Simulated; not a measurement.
# CHAlN (quartet): correlated methods under varied settings

Aim: run CHAlN (quartet) at one geometry under a spread of methods and options, and see what each costs and gives.

Program: an electronic-structure code, Gaussian basis. Level of theory: the settings change from run to run. These are calculated values, not measurements.

19 further runs of the same task are left out: 9 that didn't finish, 10 set aside as unsound or not needed.

**1. What is computed**

The geometry is a PBE0/def2-TZVP stationary point (not a proven minimum) of the parent state, kept for this charge and spin.

4 atoms, charge 0, spin multiplicity 4.

Atoms are counted from 1 here; the program's logs count them from 0.

Bond lengths: Al1–N2 1.833 Å, N2–C3 1.207 Å, C3–H4 1.103 Å. Angles: Al1–N2–C3 173.8°, N2–C3–H4 130.3°.

**2. HF/def2-SVP**

in.yaml reads:

```yaml
crystal:
  periodic: [false, false, false]
  atoms:
    - {symbol: Al, position_ang: [-0.000006, -0.113958, 2.175529]}
    - {symbol: N, position_ang: [0.000059, -0.123062, 0.342317]}
    - {symbol: C, position_ang: [-0.000023, -0.259290, -0.857208]}
    - {symbol: H, position_ang: [-0.000030, 0.496310, -1.660638]}
basis:
  gaussian: {orbitals: def2-SVP, fitting: {mean_field: def2-universal-jkfit}}
magnetization: {spin_polarized: false, initial_magnetization: 3}
hamiltonian: {xc: hf}
accuracy: high
output: {orbitals: {seedname: orbitals}}
```

Launch:

```sh
> dft run in.yaml --threads 1 --pin off --events-out ev --progress --plain --max-ram 2393MiB
```

The program printed:

```text
Functional definition: HF
  name "HF"
  cite "Fock, Z. Phys. 61, 126 (1930) doi:10.1007/BF01340294"
  parent pbe
  exchange = exact_x
  correlation = 0
298 factors; integrals over basis functions are off by at most 2.5e-1 eV
mean field evaluation 1: about -9097.2117 eV, gradient 3.0e1 eV
mean field evaluation 2: about -9086.9475 eV, gradient 5.3e1 eV
mean field evaluation 4: about -9102.8016 eV, gradient 5.6e0 eV
mean field evaluation 8: about -9103.2801 eV, gradient 3.9e-1 eV
mean field evaluation 16: about -9101.4877 eV, gradient 8.1e0 eV
mean field evaluation 32: about -9102.9091 eV, gradient 2.6e0 eV
mean field evaluation 64: about -9102.2370 eV, gradient 5.6e0 eV
mean field evaluation 96: about -9099.7919 eV, gradient 1.7e1 eV
mean field evaluation 128: about -9097.7627 eV, gradient 3.6e0 eV
mean field -9103.28340057 eV, -334.5394945440 hartree, gradient 1.9e-8 eV, S^2 3.750000; 3 other end points of the search recorded, 0 dependent functions left out
reference -9103.28340057 eV, -334.5394945440 hartree; 15, 12 occupied and 36, 39 virtual orbitals, 298 factors
Total energy: -9103.28340057 eV, -334.5394945440 hartree
```

Run time: 2.2 s. Hardware: 1 thread of AMD EPYC, shared host.

**3. HF/cc-pVDZ**

in.yaml reads:

```yaml
crystal:
  periodic: [false, false, false]
  atoms:
    - {symbol: Al, position_ang: [-0.000006, -0.113958, 2.175529]}
    - {symbol: N, position_ang: [0.000059, -0.123062, 0.342317]}
    - {symbol: C, position_ang: [-0.000023, -0.259290, -0.857208]}
    - {symbol: H, position_ang: [-0.000030, 0.496310, -1.660638]}
basis:
  gaussian: {orbitals: cc-pVDZ}
magnetization: {spin_polarized: true, initial_magnetization: 3}
hamiltonian: {xc: hf}
output: {forces: true, orbitals: {seedname: orbitals}}
```

Same command.

The program printed (excerpt; [...] marks lines left out):

```text
Functional definition: HF
  name "HF"
  cite "Fock, Z. Phys. 61, 126 (1930) doi:10.1007/BF01340294"
  parent pbe
[...]
495 factors; integrals over basis functions are off by at most 1.2e-3 eV
[...]
mean field -9107.78115433 eV, -334.7047839459 hartree, gradient 1.2e-5 eV, S^2 3.888063; 3 other end points of the search recorded, 0 dependent functions left out
[...]
reference -9107.78115433 eV, -334.7047839459 hartree; 15, 12 occupied and 36, 39 virtual orbitals, 495 factors
Total energy: -9107.78115433 eV, -334.7047839459 hartree
Atom 0 at    -0.000006    -0.113958     2.175529 Å, force     0.000124    -0.021650    -1.285689 eV/Å
Atom 1 at     0.000059    -0.123062     0.342317 Å, force    -0.000206    -0.034373     1.739727 eV/Å
Atom 2 at    -0.000023    -0.259290    -0.857208 Å, force     0.000071     0.314675    -0.521229 eV/Å
Atom 3 at    -0.000030     0.496310    -1.660638 Å, force     0.000011    -0.258652     0.067191 eV/Å
Dipole moment:    -0.000025     0.118617     0.096840 e Å
```

Wall time 3.1 s (1 thread of AMD EPYC, shared host).

From the report: ⟨S²⟩ of the determinant 3.888 (pure quartet: 3.75).

**4. CCSD/def2-SVP**

Edit in.yaml of step 3 so:

```diff
@@ -8,5 +8,5 @@
 basis:
-  gaussian: {orbitals: cc-pVDZ}
+  gaussian: {orbitals: def2-SVP}
 magnetization: {spin_polarized: true, initial_magnetization: 3}
-hamiltonian: {xc: hf}
-output: {forces: true, orbitals: {seedname: orbitals}}
+hamiltonian: {xc: {name: B3LYP}}
+correlation: {method: ccsd, electrons: valence}
```

Same command.

The program printed (excerpt; [...] marks lines left out):

```text
Functional definition: B3LYP
  name "B3LYP"
  cite "Stephens, Devlin, Chabalowski & Frisch, J. Phys. Chem. 98, 11623 (1994) doi:10.1021/j100096a001"
  cite "Becke, Phys. Rev. A 38, 3098 (1988) doi:10.1103/PhysRevA.38.3098"
  cite "Lee, Yang & Parr, Phys. Rev. B 37, 785 (1988) doi:10.1103/PhysRevB.37.785"
  cite "Vosko, Wilk & Nusair, Can. J. Phys. 58, 1200 (1980) doi:10.1139/p80-159"
[...]
498 factors; integrals over basis functions are off by at most 1.4e-3 eV
[...]
mean field -9132.20427139 eV, -335.6023169433 hartree, gradient 5.0e-6 eV, S^2 3.765821; 4 other end points of the search recorded, 0 dependent functions left out
7 core orbitals not correlated: weight in the atoms' cores, before any rotation towards them, 1.000 or more for the frozen orbitals, at most 0.000 for the correlated occupied ones
reference -9102.75329426 eV, -334.5200134961 hartree; 8, 5 occupied and 36, 39 virtual orbitals, 498 factors
second order -9.04694264 eV of doubles, -0.38102740 eV of singles
cycle   1  -8.79392156 eV  change    6.3e-1 eV  update   1.0e-1
[...]
cycle  14  -9.25177496 eV  change    4.7e-6 eV  update   7.2e-6
Total energy: -9112.00506922 eV, -334.8600099548 hartree
```

It took 11 s on 1 thread of AMD EPYC, shared host.

From the report: ⟨S²⟩ of the determinant 3.766 (pure quartet: 3.75); correlation -9.2518 eV; T1 0.020; largest double amplitude 0.09. The orbitals are Kohn-Sham ones, so correlation energy and T1 don't compare with those on Hartree-Fock orbitals.

**5. CCSD on UHF/cc-pVDZ**

Edit in.yaml of step 4 so:

```diff
@@ -8,5 +8,5 @@
 basis:
-  gaussian: {orbitals: def2-SVP}
+  gaussian: {orbitals: cc-pVDZ, fitting: {mean_field: def2-universal-jkfit}}
 magnetization: {spin_polarized: true, initial_magnetization: 3}
-hamiltonian: {xc: {name: B3LYP}}
 correlation: {method: ccsd, electrons: valence}
+scf: {lower_state_search: off}
```

Same command.

The program printed (excerpt; [...] marks lines left out):

```text
Functional definition: HF
  name "HF"
  cite "Fock, Z. Phys. 61, 126 (1930) doi:10.1007/BF01340294"
  parent pbe
[...]
298 factors; integrals over basis functions are off by at most 2.5e-1 eV
[...]
mean field -9107.77990679 eV, -334.7047380995 hartree, gradient 2.8e-6 eV, S^2 3.888049; 0 other end points of the search recorded, 0 dependent functions left out
7 core orbitals not correlated: weight in the atoms' cores, before any rotation towards them, 1.000 or more for the frozen orbitals, at most 0.000 for the correlated occupied ones
reference -9107.77990679 eV, -334.7047380995 hartree; 8, 5 occupied and 36, 39 virtual orbitals, 298 factors
second order -7.94291147 eV of doubles, -0.00000000 eV of singles
cycle   1  -8.06862716 eV  change   -1.3e-1 eV  update   1.1e-1
[...]
cycle  15  -8.67608073 eV  change    1.2e-5 eV  update   5.7e-6
Total energy: -9116.45598752 eV, -335.0235781855 hartree
Checks for a lower state left out: stability, starts, cluster_reference, orbital_swaps, neighbouring_geometries, increment
```

Run time: 2.4 s. Hardware: 1 thread of AMD EPYC, shared host.

From the report: ⟨S²⟩ of the determinant 3.888 (pure quartet: 3.75); correlation -8.6761 eV; T1 0.051; largest double amplitude 0.09.

**6. HF/6-31G***

Edit in.yaml of step 5 so:

```diff
@@ -8,5 +8,7 @@
 basis:
-  gaussian: {orbitals: cc-pVDZ, fitting: {mean_field: def2-universal-jkfit}}
+  gaussian: {orbitals: "6-31G*"}
 magnetization: {spin_polarized: true, initial_magnetization: 3}
-correlation: {method: ccsd, electrons: valence}
+hamiltonian: {xc: hf}
+accuracy: high
 scf: {lower_state_search: off}
+output: {forces: true, orbitals: {seedname: orbitals}}
```

Same command.

The program printed (excerpt; [...] marks lines left out):

```text
Functional definition: HF
  name "HF"
  cite "Fock, Z. Phys. 61, 126 (1930) doi:10.1007/BF01340294"
  parent pbe
[...]
981 factors; integrals over basis functions are off by at most 3.7e-9 eV
[...]
mean field -9107.19214007 eV, -334.6831380710 hartree, gradient 1.6e-8 eV, S^2 3.907251; 0 other end points of the search recorded, 0 dependent functions left out
[...]
reference -9107.19214007 eV, -334.6831380710 hartree; 15, 12 occupied and 36, 39 virtual orbitals, 981 factors
Total energy: -9107.19214007 eV, -334.6831380710 hartree
Atom 0 at    -0.000006    -0.113958     2.175529 Å, force     0.000144    -0.021585    -1.657064 eV/Å
Atom 1 at     0.000059    -0.123062     0.342317 Å, force    -0.000253    -0.069753     1.875179 eV/Å
Atom 2 at    -0.000023    -0.259290    -0.857208 Å, force     0.000094     0.595430    -0.537388 eV/Å
Atom 3 at    -0.000030     0.496310    -1.660638 Å, force     0.000014    -0.504092     0.319273 eV/Å
Dipole moment:    -0.000027     0.109706     0.094075 e Å
Checks for a lower state left out: stability, starts, cluster_reference, orbital_swaps, neighbouring_geometries, increment
```

Run time: 1.9 s. Hardware: 1 thread of AMD EPYC, shared host.

From the report: ⟨S²⟩ of the determinant 3.907 (pure quartet: 3.75).

**7. CCSD/cc-pVDZ**

Edit in.yaml of step 6 so:

```diff
@@ -8,7 +8,5 @@
 basis:
-  gaussian: {orbitals: "6-31G*"}
+  gaussian: {orbitals: cc-pVDZ}
 magnetization: {spin_polarized: true, initial_magnetization: 3}
-hamiltonian: {xc: hf}
-accuracy: high
-scf: {lower_state_search: off}
-output: {forces: true, orbitals: {seedname: orbitals}}
+hamiltonian: {xc: {name: B3LYP}}
+correlation: {method: ccsd, electrons: outside_noble_gas, diis_vectors: 2}
```

The command is unchanged.

The program printed (excerpt; [...] marks lines left out):

```text
Functional definition: B3LYP
  name "B3LYP"
  cite "Stephens, Devlin, Chabalowski & Frisch, J. Phys. Chem. 98, 11623 (1994) doi:10.1021/j100096a001"
  cite "Becke, Phys. Rev. A 38, 3098 (1988) doi:10.1103/PhysRevA.38.3098"
  cite "Lee, Yang & Parr, Phys. Rev. B 37, 785 (1988) doi:10.1103/PhysRevB.37.785"
  cite "Vosko, Wilk & Nusair, Can. J. Phys. 58, 1200 (1980) doi:10.1139/p80-159"
[...]
495 factors; integrals over basis functions are off by at most 1.2e-3 eV
[...]
mean field -9136.30394909 eV, -335.7529773199 hartree, gradient 3.1e-6 eV, S^2 3.765531; 4 other end points of the search recorded, 0 dependent functions left out
7 core orbitals not correlated: weight in the atoms' cores, before any rotation towards them, 1.000 or more for the frozen orbitals, at most 0.000 for the correlated occupied ones
reference -9107.00002603 eV, -334.6760780102 hartree; 8, 5 occupied and 36, 39 virtual orbitals, 495 factors
second order -9.10451981 eV of doubles, -0.37827417 eV of singles
cycle   1  -8.86689708 eV  change    6.1e-1 eV  update   1.0e-1
[...]
cycle  19  -9.33151635 eV  change    1.0e-6 eV  update   1.3e-5
Total energy: -9116.33154238 eV, -335.0190049108 hartree
```

It took 7 s on 1 thread of AMD EPYC, shared host.

From the report: ⟨S²⟩ of the determinant 3.766 (pure quartet: 3.75); correlation -9.3315 eV; T1 0.021; largest double amplitude 0.08. The orbitals are Kohn-Sham ones, so correlation energy and T1 don't compare with those on Hartree-Fock orbitals.

**8. CCSD(T)/cc-pVDZ**

Edit in.yaml of step 7 so:

```diff
@@ -8,5 +8,5 @@
 basis:
-  gaussian: {orbitals: cc-pVDZ}
+  gaussian: {orbitals: cc-pVDZ, point_charges: [{charge: 1.00, position_ang: [2.728, 0.826, 0.384]}]}
 magnetization: {spin_polarized: true, initial_magnetization: 3}
-hamiltonian: {xc: {name: B3LYP}}
-correlation: {method: ccsd, electrons: outside_noble_gas, diis_vectors: 2}
+hamiltonian: {xc: {name: PBE0}}
+correlation: {method: ccsd_t, electrons: outside_noble_gas, diis_vectors: 2}
```

Same command.

The program printed (excerpt; [...] marks lines left out):

```text
Functional definition: PBE0
  name "PBE0"
  cite "Adamo & Barone, J. Chem. Phys. 110, 6158 (1999) doi:10.1063/1.478522"
  cite "Perdew, Burke & Ernzerhof, Phys. Rev. Lett. 77, 3865 (1996) doi:10.1103/PhysRevLett.77.3865"
  parent pbe
[...]
495 factors; integrals over basis functions are off by at most 1.2e-3 eV
[...]
mean field -9130.44197396 eV, -335.5375537072 hartree, gradient 1.9e-6 eV, S^2 3.772736; 2 other end points of the search recorded, 0 dependent functions left out
7 core orbitals not correlated: weight in the atoms' cores, before any rotation towards them, 1.000 or more for the frozen orbitals, at most 0.000 for the correlated occupied ones
reference -9107.89369365 eV, -334.7089196896 hartree; 8, 5 occupied and 36, 39 virtual orbitals, 495 factors
second order -8.86429163 eV of doubles, -0.28136561 eV of singles
cycle   1  -8.66407839 eV  change    4.8e-1 eV  update   9.9e-2
[...]
cycle  18  -9.09283106 eV  change   -2.6e-6 eV  update   1.5e-5
perturbative correction -0.42993143 eV, -0.0157996887 hartree
Total energy: -9117.41645614 eV, -335.0588747564 hartree
```

Wall time 5.5 s (1 thread of AMD EPYC, shared host).

From the report: ⟨S²⟩ of the determinant 3.773 (pure quartet: 3.75); correlation -9.5228 eV; T1 0.016; largest double amplitude 0.06. The orbitals are Kohn-Sham ones, so correlation energy and T1 don't compare with those on Hartree-Fock orbitals.

**9. BCCD/cc-pVDZ**

in.yaml reads:

```yaml
crystal:
  periodic: [false, false, false]
  atoms:
    - {symbol: Al, position_ang: [-0.000006, -0.113958, 2.175529]}
    - {symbol: N, position_ang: [0.000059, -0.123062, 0.342317]}
    - {symbol: C, position_ang: [-0.000023, -0.259290, -0.857208]}
    - {symbol: H, position_ang: [-0.000030, 0.496310, -1.660638]}
basis:
  gaussian: {orbitals: cc-pVDZ, point_charges: [{charge: 1.00, position_ang: [4.388, 0.025, -0.462]}]}
magnetization: {spin_polarized: true, initial_magnetization: 3}
hamiltonian: {xc: {name: B3LYP}}
correlation: {method: bccd, electrons: outside_noble_gas}
```

The command is unchanged.

The program printed (excerpt; [...] marks lines left out):

```text
Functional definition: B3LYP
  name "B3LYP"
  cite "Stephens, Devlin, Chabalowski & Frisch, J. Phys. Chem. 98, 11623 (1994) doi:10.1021/j100096a001"
  cite "Becke, Phys. Rev. A 38, 3098 (1988) doi:10.1103/PhysRevA.38.3098"
  cite "Lee, Yang & Parr, Phys. Rev. B 37, 785 (1988) doi:10.1103/PhysRevB.37.785"
  cite "Vosko, Wilk & Nusair, Can. J. Phys. 58, 1200 (1980) doi:10.1139/p80-159"
[...]
495 factors; integrals over basis functions are off by at most 1.2e-3 eV
[...]
mean field -9136.48726813 eV, -335.7597141704 hartree, gradient 5.4e-6 eV, S^2 3.764475; 2 other end points of the search recorded, 0 dependent functions left out
7 core orbitals not correlated: weight in the atoms' cores, before any rotation towards them, 1.000 or more for the frozen orbitals, at most 0.000 for the correlated occupied ones
reference -9107.20170291 eV, -334.6834894988 hartree; 8, 5 occupied and 36, 39 virtual orbitals, 495 factors
second order -9.05727012 eV of doubles, -0.37795174 eV of singles
cycle   1  -8.88337638 eV  change    5.5e-1 eV  update   1.0e-1
[...]
cycle  15  -9.30509481 eV  change   -1.5e-6 eV  update   9.3e-6
Total energy: -9116.50679771 eV, -335.0254454257 hartree
```

Run time: 7 s. Hardware: 1 thread of AMD EPYC, shared host.

From the report: ⟨S²⟩ of the determinant 3.764 (pure quartet: 3.75); correlation -9.3051 eV; largest double amplitude 0.07.

**10. MRCISD+Q(9,7)/6-31G**

in.yaml reads:

```yaml
crystal:
  periodic: [false, false, false]
  atoms:
    - {symbol: Al, position_ang: [-0.000006, -0.113958, 2.175529]}
    - {symbol: N, position_ang: [0.000059, -0.123062, 0.342317]}
    - {symbol: C, position_ang: [-0.000023, -0.259290, -0.857208]}
    - {symbol: H, position_ang: [-0.000030, 0.496310, -1.660638]}
basis:
  gaussian: {orbitals: 6-31G, fitting: {mean_field: def2-universal-jkfit}}
magnetization: {spin_polarized: false, initial_magnetization: 3}
correlation: {method: fic_mrcisd_q, electrons: outside_noble_gas, active_space: {window: {electrons: 9, orbitals: 7}}}
```

Launched as before.

The program printed (excerpt; [...] marks lines left out):

```text
Functional definition: HF
  name "HF"
  cite "Fock, Z. Phys. 61, 126 (1930) doi:10.1007/BF01340294"
  parent pbe
[...]
298 factors; integrals over basis functions are off by at most 4.4e-2 eV
[...]
mean field -9105.69178448 eV, -334.6280010202 hartree, gradient 2.7e-6 eV, S^2 3.750000; 7 other end points of the search recorded, 0 dependent functions left out
reference -9105.69178448 eV, -334.6280010202 hartree; 15, 12 occupied and 18, 21 virtual orbitals, 298 factors
state -9106.95906389 eV, -334.6745726793 hartree
contracted CI cycle   1: correlation 0.00000000 eV, 0.0000000000 hartree, residual 1.81e1 eV
contracted CI cycle   2: correlation -4.27309228 eV, -0.1570332449 hartree, residual 3.75e0 eV
contracted CI cycle   3: correlation -4.52787897 eV, -0.1663964829 hartree, residual 1.16e0 eV
contracted CI cycle   4: correlation -4.55841485 eV, -0.1675186559 hartree, residual 4.29e-1 eV
contracted CI cycle   5: correlation -4.56348276 eV, -0.1677048981 hartree, residual 1.85e-1 eV
contracted CI cycle   6: correlation -4.56430816 eV, -0.1677352311 hartree, residual 6.64e-2 eV
contracted CI cycle   7: correlation -4.56439570 eV, -0.1677384480 hartree, residual 2.09e-2 eV
contracted CI cycle   8: correlation -4.56440431 eV, -0.1677387647 hartree, residual 6.66e-3 eV
contracted CI cycle   9: correlation -4.56440518 eV, -0.1677387966 hartree, residual 2.05e-3 eV
contracted CI cycle  10: correlation -4.56440527 eV, -0.1677387999 hartree, residual 6.88e-4 eV
state -9106.95906389 eV, -334.6745726793 hartree; corrected -9111.98316879 eV, -334.8592051289 hartree
Total energy: -9111.98316879 eV, -334.8592051289 hartree
```

Run time: 4.8 s. Hardware: 1 thread of AMD EPYC, shared host.

From the report: 245 determinants; active occupations 2.00, 1.98, 1.92, 1.02, 1.00, 1.00, 0.08.

**11. The runs in one table**

Where basis and cores are those of an earlier UCCSDT(Q)/cc-pVDZ run (-9116.9401 eV), and the state is the same kind, the miss against it is given.

| level | correlated | functions | energy (eV) | from UCCSDT(Q) (meV) | time |
| --- | --- | --- | --- | --- | --- |
| HF/def2-SVP |  | 51 | -9103.2834 |  | 2.2 s |
| HF/cc-pVDZ |  | 51 | -9107.7812 | 9158.9 | 3.1 s |
| CCSD/def2-SVP (on B3LYP orbitals) | valence | 51 | -9112.0051 |  | 11 s |
| CCSD on UHF/cc-pVDZ | valence | 51 | -9116.4560 | 484.1 | 2.4 s |
| HF/6-31G* |  | 51 | -9107.1921 |  | 1.9 s |
| CCSD/cc-pVDZ (on B3LYP orbitals) | outside noble gas | 51 | -9116.3315 | 608.5 | 7 s |
| CCSD(T)/cc-pVDZ (beside a point charge, on PBE0 orbitals) | outside noble gas | 51 | -9117.4165 |  | 5.5 s |
| BCCD/cc-pVDZ (beside a point charge, on B3LYP orbitals) | outside noble gas | 51 | -9116.5068 |  | 7 s |
| MRCISD+Q(9,7)/6-31G | outside noble gas | 33 | -9111.9832 |  | 4.8 s |

**12. Outcome**

```
quantity                                    value
    runs                                        9
quickest                         HF/6-31G*, 1.9 s
 slowest  CCSD/def2-SVP (on B3LYP orbitals), 11 s
```

What this shows: Total energies in different bases, with other cores or another treatment of relativity can't be set against each other. CCSD/def2-SVP (on B3LYP orbitals) took 6 times as long as HF/6-31G*; the jobs differ in more than the method. Among the correlated runs with a miss given, it spans +484 to +609 meV. Hartree-Fock, CASSCF and CASCI lack dynamic correlation by design. Cores frozen from Kohn-Sham orbitals shift the total energy.
